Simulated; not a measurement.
# AlHO (singlet): wB97M-V, B2PLYP, RKS PBE0 over a scan of the distance O2–H3, 6-31G

Aim: run AlHO (singlet) with these functionals over a scan of the distance O2–H3, and hold them against the top wave-function level at the same points.

Program: an electronic-structure code, Gaussian basis. Level of theory: 6-31G, all electrons in the functionals, frozen cores in the correlation of double hybrids and RPA. These are calculated values, not measurements.

Plan: wB97M-V, B2PLYP, RKS PBE0, at 0.772 Å; 0.846 Å; 0.950 Å; 1.059 Å; 1.177 Å; 1.302 Å; 1.554 Å; 1.726 Å; 2.068 Å; 2.595 Å; 3.294 Å (not every functional at every point).

29 further runs of the same task are left out: 16 for a known fault of the program, 8 that didn't finish, 5 set aside as unsound or not needed.

**1. The geometry**

The geometry derives from a PBE0/def2-TZVP stationary point (not a proven minimum). One bond is set to the value named and the two fragments are kept rigid.

3 atoms, charge 0, spin multiplicity 1.

Atoms are counted from 1 here; the program's logs count them from 0.

Bond lengths: Al1–O2 1.674 Å, O2–H3 0.950 Å. Angles: Al1–O2–H3 180.0°.

No dispersion term is added; wB97M-V holds VV10 nonlocal correlation.

The geometry shown and the zero of energy belong to the point 0.950 Å. The yardstick, FCI, and other wave-function levels (R restricted, U unrestricted, valence and pair active spaces) come from earlier runs.

**2. wB97M-V, 0.772 Å**

Input file in.yaml:

```yaml
crystal:
  periodic: [false, false, false]
  atoms:
    - {symbol: Al, position_ang: [0.000000, 0.000000, 1.373647]}
    - {symbol: O, position_ang: [0.000000, 0.000000, -0.300823]}
    - {symbol: H, position_ang: [0.000000, 0.000000, -1.072823]}
basis:
  gaussian: {orbitals: 6-31G}
hamiltonian: {xc: {name: wB97M-V}}
output: {forces: true, orbitals: {seedname: orbitals}}
```

Command:

```
$ dft run in.yaml --threads 1 --pin off --events-out ev --progress --plain --max-ram 2393MiB
```

The log of the run, shortened:

```text
Functional definition: wB97M-V
  name "wB97M-V"
  cite "Mardirossian & Head-Gordon, J. Chem. Phys. 144, 214110 (2016) doi:10.1063/1.4952647"
  cite "Becke, J. Chem. Phys. 107, 8554 (1997) doi:10.1063/1.475007"
  cite "Vydrov & Van Voorhis, J. Chem. Phys. 133, 244103 (2010) doi:10.1063/1.3521275"
  # Of w^i u^j: cxij and so on, Table III.
[...]
  gx(w, u) = 1 - cx + cx01*u + cx10*w
  gss(w, u) = css00 + css04*u^4 + css10*w + css20*w^2 + css43*w^4*u^3
  gos(w, u) = cos00 + cos10*w + (cos20 + cos21*u)*w^2 + (cos60 + cos61*u)*w^6
[...]
      + integral(e_c_pw_mod_opposite_spin*gos(b97_w_opposite, b97_u_opposite)) + vv10(b, c)
245 factors; integrals over basis functions are off by at most 4.8e-4 eV
121 factors; integrals over basis functions are off by at most 2.9e-6 eV
[...]
mean field -8657.49155193 eV, -318.1569462750 hartree, gradient 3.2e-5 eV, S^2 0.000000; 0 other end points of the search recorded, 0 dependent functions left out
[...]
reference -8657.49158573 eV, -318.1569475170 hartree; 11, 11 occupied and 13, 13 virtual orbitals, 245 factors
Total energy: -8657.49158573 eV, -318.1569475170 hartree
Atom 0 at     0.000000     0.000000     1.373647 Å, force    -0.000000     0.000000     0.760887 eV/Å
Atom 1 at     0.000000     0.000000    -0.300823 Å, force    -0.000000     0.000000    19.454294 eV/Å
Atom 2 at     0.000000     0.000000    -1.072823 Å, force     0.000000    -0.000000   -20.215182 eV/Å
Dipole moment:    -0.000000     0.000000    -0.240686 e Å
```

It took 1.8 s on 1 thread of Arm Neoverse V2, shared host.

**3. wB97M-V, 0.846 Å**

Input file in.yaml:

```yaml
crystal:
  periodic: [false, false, false]
  atoms:
    - {symbol: Al, position_ang: [0.000000, 0.000000, 1.398313]}
    - {symbol: O, position_ang: [0.000000, 0.000000, -0.276157]}
    - {symbol: H, position_ang: [0.000000, 0.000000, -1.122157]}
basis:
  gaussian: {orbitals: 6-31G}
hamiltonian: {xc: {name: wB97M-V}}
output: {forces: true, orbitals: {seedname: orbitals}}
```

Same command.

The log of the run, shortened:

```text
Functional definition: wB97M-V
  name "wB97M-V"
  cite "Mardirossian & Head-Gordon, J. Chem. Phys. 144, 214110 (2016) doi:10.1063/1.4952647"
  cite "Becke, J. Chem. Phys. 107, 8554 (1997) doi:10.1063/1.475007"
  cite "Vydrov & Van Voorhis, J. Chem. Phys. 133, 244103 (2010) doi:10.1063/1.3521275"
  # Of w^i u^j: cxij and so on, Table III.
[...]
  gx(w, u) = 1 - cx + cx01*u + cx10*w
[...]
reference -8658.53961579 eV, -318.1954619115 hartree; 11, 11 occupied and 13, 13 virtual orbitals, 246 factors
Total energy: -8658.53961579 eV, -318.1954619115 hartree
Atom 0 at     0.000000     0.000000     1.398313 Å, force     0.000000    -0.000000     0.843128 eV/Å
Atom 1 at     0.000000     0.000000    -0.276157 Å, force    -0.000000     0.000000     8.187328 eV/Å
Atom 2 at     0.000000     0.000000    -1.122157 Å, force    -0.000000     0.000000    -9.030456 eV/Å
Dipole moment:    -0.000000     0.000000    -0.258878 e Å
```

Wall time 1.8 s (1 thread of Arm Neoverse V2, shared host).

**4. wB97M-V, 0.950 Å**

Input file in.yaml:

```yaml
crystal:
  periodic: [false, false, false]
  atoms:
    - {symbol: Al, position_ang: [0.000000, 0.000000, 1.432992]}
    - {symbol: O, position_ang: [0.000000, 0.000000, -0.241478]}
    - {symbol: H, position_ang: [0.000000, 0.000000, -1.191514]}
basis:
  gaussian: {orbitals: 6-31G}
hamiltonian: {xc: {name: wB97M-V}}
output: {forces: true, orbitals: {seedname: orbitals}}
```

The command is unchanged.

The log of the run, shortened:

```text
Functional definition: wB97M-V
  name "wB97M-V"
  cite "Mardirossian & Head-Gordon, J. Chem. Phys. 144, 214110 (2016) doi:10.1063/1.4952647"
  cite "Becke, J. Chem. Phys. 107, 8554 (1997) doi:10.1063/1.475007"
  cite "Vydrov & Van Voorhis, J. Chem. Phys. 133, 244103 (2010) doi:10.1063/1.3521275"
  # Of w^i u^j: cxij and so on, Table III.
[...]
  gx(w, u) = 1 - cx + cx01*u + cx10*w
[...]
reference -8658.97323980 eV, -318.2113972997 hartree; 11, 11 occupied and 13, 13 virtual orbitals, 246 factors
Total energy: -8658.97323980 eV, -318.2113972997 hartree
Atom 0 at     0.000000     0.000000     1.432992 Å, force     0.000000    -0.000000     0.962227 eV/Å
Atom 1 at     0.000000     0.000000    -0.241478 Å, force    -0.000000     0.000000    -0.633125 eV/Å
Atom 2 at     0.000000     0.000000    -1.191514 Å, force    -0.000000     0.000000    -0.329102 eV/Å
Dipole moment:    -0.000000     0.000000    -0.280362 e Å
```

It took 1.8 s on 1 thread of Arm Neoverse V2, shared host.

**5. wB97M-V, 1.059 Å**

Input file in.yaml:

```yaml
crystal:
  periodic: [false, false, false]
  atoms:
    - {symbol: Al, position_ang: [0.000000, 0.000000, 1.469313]}
    - {symbol: O, position_ang: [0.000000, 0.000000, -0.205157]}
    - {symbol: H, position_ang: [0.000000, 0.000000, -1.264157]}
basis:
  gaussian: {orbitals: 6-31G}
hamiltonian: {xc: {name: wB97M-V}}
output: {orbitals: {seedname: orbitals}}
```

The command is unchanged.

The log of the run, shortened:

```text
Functional definition: wB97M-V
  name "wB97M-V"
  cite "Mardirossian & Head-Gordon, J. Chem. Phys. 144, 214110 (2016) doi:10.1063/1.4952647"
  cite "Becke, J. Chem. Phys. 107, 8554 (1997) doi:10.1063/1.475007"
  cite "Vydrov & Van Voorhis, J. Chem. Phys. 133, 244103 (2010) doi:10.1063/1.3521275"
  # Of w^i u^j: cxij and so on, Table III.
[...]
  gx(w, u) = 1 - cx + cx01*u + cx10*w
[...]
246 factors; integrals over basis functions are off by at most 2.2e-4 eV
121 factors; integrals over basis functions are off by at most 5.1e-6 eV
[...]
mean field -8658.74255816 eV, -318.2029199060 hartree, gradient 5.2e-5 eV, S^2 0.000000; 0 other end points of the search recorded, 0 dependent functions left out
reference -8658.74259195 eV, -318.2029211475 hartree; 11, 11 occupied and 13, 13 virtual orbitals, 246 factors
Total energy: -8658.74259195 eV, -318.2029211475 hartree
```

Wall time 1.4 s (1 thread of Arm Neoverse V2, shared host).

From 0.950 Å: +0.231 eV.

**6. wB97M-V, 1.177 Å**

Input file in.yaml:

```yaml
crystal:
  periodic: [false, false, false]
  atoms:
    - {symbol: Al, position_ang: [0.000000, 0.000000, 1.508647]}
    - {symbol: O, position_ang: [0.000000, 0.000000, -0.165823]}
    - {symbol: H, position_ang: [0.000000, 0.000000, -1.342823]}
basis:
  gaussian: {orbitals: 6-31G}
hamiltonian: {xc: {name: wB97M-V}}
output: {orbitals: {seedname: orbitals}}
```

The command is unchanged.

The log of the run, shortened:

```text
Functional definition: wB97M-V
  name "wB97M-V"
  cite "Mardirossian & Head-Gordon, J. Chem. Phys. 144, 214110 (2016) doi:10.1063/1.4952647"
  cite "Becke, J. Chem. Phys. 107, 8554 (1997) doi:10.1063/1.475007"
  cite "Vydrov & Van Voorhis, J. Chem. Phys. 133, 244103 (2010) doi:10.1063/1.3521275"
  # Of w^i u^j: cxij and so on, Table III.
[...]
  gx(w, u) = 1 - cx + cx01*u + cx10*w
[...]
246 factors; integrals over basis functions are off by at most 1.9e-4 eV
121 factors; integrals over basis functions are off by at most 6.5e-6 eV
[...]
mean field -8658.13729885 eV, -318.1806770365 hartree, gradient 5.6e-5 eV, S^2 0.000000; 0 other end points of the search recorded, 0 dependent functions left out
reference -8658.13733268 eV, -318.1806782797 hartree; 11, 11 occupied and 13, 13 virtual orbitals, 246 factors
Total energy: -8658.13733268 eV, -318.1806782797 hartree
```

Wall time 1.4 s (1 thread of Arm Neoverse V2, shared host).

From 0.950 Å: +0.836 eV.

**7. wB97M-V, 1.302 Å**

Input file in.yaml:

```yaml
crystal:
  periodic: [false, false, false]
  atoms:
    - {symbol: Al, position_ang: [0.000000, 0.000000, 1.550313]}
    - {symbol: O, position_ang: [0.000000, 0.000000, -0.124157]}
    - {symbol: H, position_ang: [0.000000, 0.000000, -1.426157]}
basis:
  gaussian: {orbitals: 6-31G}
hamiltonian: {xc: {name: wB97M-V}}
output: {forces: true, orbitals: {seedname: orbitals}}
```

Launched as before.

The log of the run, shortened:

```text
Functional definition: wB97M-V
  name "wB97M-V"
  cite "Mardirossian & Head-Gordon, J. Chem. Phys. 144, 214110 (2016) doi:10.1063/1.4952647"
  cite "Becke, J. Chem. Phys. 107, 8554 (1997) doi:10.1063/1.475007"
  cite "Vydrov & Van Voorhis, J. Chem. Phys. 133, 244103 (2010) doi:10.1063/1.3521275"
  # Of w^i u^j: cxij and so on, Table III.
[...]
  gx(w, u) = 1 - cx + cx01*u + cx10*w
[...]
reference -8657.35039388 eV, -318.1517588124 hartree; 11, 11 occupied and 13, 13 virtual orbitals, 246 factors
Total energy: -8657.35039388 eV, -318.1517588124 hartree
Atom 0 at     0.000000     0.000000     1.550313 Å, force     0.000000    -0.000000     1.330691 eV/Å
Atom 1 at     0.000000     0.000000    -0.124157 Å, force    -0.000000     0.000000    -7.812416 eV/Å
Atom 2 at     0.000000     0.000000    -1.426157 Å, force    -0.000000     0.000000     6.481725 eV/Å
Dipole moment:     0.000000    -0.000000    -0.294734 e Å
```

Wall time 1.6 s (1 thread of Arm Neoverse V2, shared host).

From 0.950 Å: +1.623 eV.

**8. wB97M-V, 1.554 Å**

Input file in.yaml:

```yaml
crystal:
  periodic: [false, false, false]
  atoms:
    - {symbol: Al, position_ang: [0.000000, 0.000000, 1.634313]}
    - {symbol: O, position_ang: [0.000000, 0.000000, -0.040157]}
    - {symbol: H, position_ang: [0.000000, 0.000000, -1.594157]}
basis:
  gaussian: {orbitals: 6-31G}
magnetization: {spin_polarized: true, initial_magnetization: 0}
hamiltonian: {xc: {name: wB97M-V}}
output: {orbitals: {seedname: orbitals}}
```

Launched as before.

The log of the run, shortened:

```text
Functional definition: wB97M-V
  name "wB97M-V"
  cite "Mardirossian & Head-Gordon, J. Chem. Phys. 144, 214110 (2016) doi:10.1063/1.4952647"
  cite "Becke, J. Chem. Phys. 107, 8554 (1997) doi:10.1063/1.475007"
  cite "Vydrov & Van Voorhis, J. Chem. Phys. 133, 244103 (2010) doi:10.1063/1.3521275"
  # Of w^i u^j: cxij and so on, Table III.
[...]
  gx(w, u) = 1 - cx + cx01*u + cx10*w
[...]
246 factors; integrals over basis functions are off by at most 2.6e-4 eV
121 factors; integrals over basis functions are off by at most 9.1e-6 eV
[...]
mean field -8655.77496125 eV, -318.0938627308 hartree, gradient 1.9e-5 eV, S^2 0.000000; 1 other end points of the search recorded, 0 dependent functions left out
reference -8655.77499537 eV, -318.0938639850 hartree; 11, 11 occupied and 13, 13 virtual orbitals, 246 factors
Total energy: -8655.77499537 eV, -318.0938639850 hartree
```

It took 3.2 s on 1 thread of Arm Neoverse V2, shared host.

From the report: ⟨S²⟩ of the determinant 0.000 (pure singlet: 0.00).

From 0.950 Å: +3.198 eV.

**9. wB97M-V, 1.726 Å**

Input file in.yaml:

```yaml
crystal:
  periodic: [false, false, false]
  atoms:
    - {symbol: Al, position_ang: [0.000000, 0.000000, -1.691647]}
    - {symbol: O, position_ang: [0.000000, 0.000000, -0.017177]}
    - {symbol: H, position_ang: [0.000000, 0.000000, 1.708823]}
basis:
  gaussian: {orbitals: 6-31G}
magnetization: {spin_polarized: true, initial_magnetization: 0}
hamiltonian: {xc: {name: wB97M-V}}
output: {orbitals: {seedname: orbitals}}
```

Same command.

The log of the run, shortened:

```text
Functional definition: wB97M-V
  name "wB97M-V"
  cite "Mardirossian & Head-Gordon, J. Chem. Phys. 144, 214110 (2016) doi:10.1063/1.4952647"
  cite "Becke, J. Chem. Phys. 107, 8554 (1997) doi:10.1063/1.475007"
  cite "Vydrov & Van Voorhis, J. Chem. Phys. 133, 244103 (2010) doi:10.1063/1.3521275"
  # Of w^i u^j: cxij and so on, Table III.
[...]
  gx(w, u) = 1 - cx + cx01*u + cx10*w
[...]
246 factors; integrals over basis functions are off by at most 2.2e-4 eV
121 factors; integrals over basis functions are off by at most 9.8e-6 eV
[...]
mean field -8654.84841245 eV, -318.0598126905 hartree, gradient 1.1e-5 eV, S^2 0.077441; 3 other end points of the search recorded, 0 dependent functions left out
reference -8654.84844706 eV, -318.0598139627 hartree; 11, 11 occupied and 13, 13 virtual orbitals, 246 factors
Total energy: -8654.84844706 eV, -318.0598139627 hartree
```

Wall time 8 s (1 thread of Arm Neoverse V2, shared host).

From the report: ⟨S²⟩ of the determinant 0.077 (pure singlet: 0.00).

From 0.950 Å: +4.125 eV.

**10. wB97M-V, 2.068 Å**

Input file in.yaml:

```yaml
crystal:
  periodic: [false, false, false]
  atoms:
    - {symbol: Al, position_ang: [0.000000, 0.000000, -1.805647]}
    - {symbol: O, position_ang: [0.000000, 0.000000, -0.131177]}
    - {symbol: H, position_ang: [0.000000, 0.000000, 1.936823]}
basis:
  gaussian: {orbitals: 6-31G}
magnetization: {spin_polarized: true, initial_magnetization: 0}
hamiltonian: {xc: {name: wB97M-V}}
output: {forces: true, orbitals: {seedname: orbitals}}
```

Same command.

The log of the run:

```text
Functional definition: wB97M-V
  name "wB97M-V"
  cite "Mardirossian & Head-Gordon, J. Chem. Phys. 144, 214110 (2016) doi:10.1063/1.4952647"
  cite "Becke, J. Chem. Phys. 107, 8554 (1997) doi:10.1063/1.475007"
  cite "Vydrov & Van Voorhis, J. Chem. Phys. 133, 244103 (2010) doi:10.1063/1.3521275"
  # Of w^i u^j: cxij and so on, Table III.
  parameter omega = 0.3/bohr
  parameter cx = 0.15
  parameter cx01 = 1.007
  parameter cx10 = 0.259
  parameter css00 = 0.443
  parameter css04 = -1.437
  parameter css10 = -4.535
  parameter css20 = -3.390
  parameter css43 = 4.278
  parameter cos00 = 1.000
  parameter cos10 = 1.358
  parameter cos20 = 2.924
  parameter cos21 = -8.812
  parameter cos60 = -1.390
  parameter cos61 = 9.142
  parameter b = 6.0
  parameter c = 0.01
  gx(w, u) = 1 - cx + cx01*u + cx10*w
  gss(w, u) = css00 + css04*u^4 + css10*w + css20*w^2 + css43*w^4*u^3
  gos(w, u) = cos00 + cos10*w + (cos20 + cos21*u)*w^2 + (cos60 + cos61*u)*w^6
  exchange = spin_sum(e_x_unif_sr(omega)*gx(b97_w, b97_u_x)) + cx*exact_x_sr(omega) + exact_x_lr(omega)
  correlation = spin_sum(e_c_pw_mod_same_spin*gss(b97_w, b97_u_same))
      + integral(e_c_pw_mod_opposite_spin*gos(b97_w_opposite, b97_u_opposite)) + vv10(b, c)
246 factors; integrals over basis functions are off by at most 2.7e-4 eV
120 factors; integrals over basis functions are off by at most 1.8e-5 eV
mean field evaluation 1: about -8643.4081 eV, gradient 4.5e1 eV
mean field evaluation 2: about -8580.1631 eV, gradient 1.1e2 eV
mean field evaluation 4: about -8653.3473 eV, gradient 1.8e0 eV
mean field evaluation 8: about -8653.4050 eV, gradient 3.9e-1 eV
mean field evaluation 16: about -8653.4058 eV, gradient 2.3e-5 eV
mean field evaluation 32: about -8653.8931 eV, gradient 7.7e-1 eV
mean field evaluation 64: about -8653.3172 eV, gradient 4.5e0 eV
mean field -8653.93054984 eV, -318.0260818617 hartree, gradient 5.0e-5 eV, S^2 0.717679; 4 other end points of the search recorded, 0 dependent functions left out
the calculation of the forces begins
reference -8653.93058552 eV, -318.0260831731 hartree; 11, 11 occupied and 13, 13 virtual orbitals, 246 factors
Total energy: -8653.93058552 eV, -318.0260831731 hartree
Atom 0 at     0.000000     0.000000    -1.805647 Å, force    -0.000000    -0.000000    -1.131955 eV/Å
Atom 1 at     0.000000     0.000000    -0.131177 Å, force    -0.000000     0.000000     2.479541 eV/Å
Atom 2 at     0.000000     0.000000     1.936823 Å, force     0.000000    -0.000000    -1.347586 eV/Å
Dipole moment:     0.000000     0.000000    -0.377777 e Å
```

It took 10 s on 1 thread of Arm Neoverse V2, shared host.

From the report: ⟨S²⟩ of the determinant 0.718 (pure singlet: 0.00). The determinant is far from a pure spin state, so its energy mixes those of several spin states (harmless only where they are near-degenerate, as at dissociation).

From 0.950 Å: +5.043 eV.

[end of part 1 of 3]
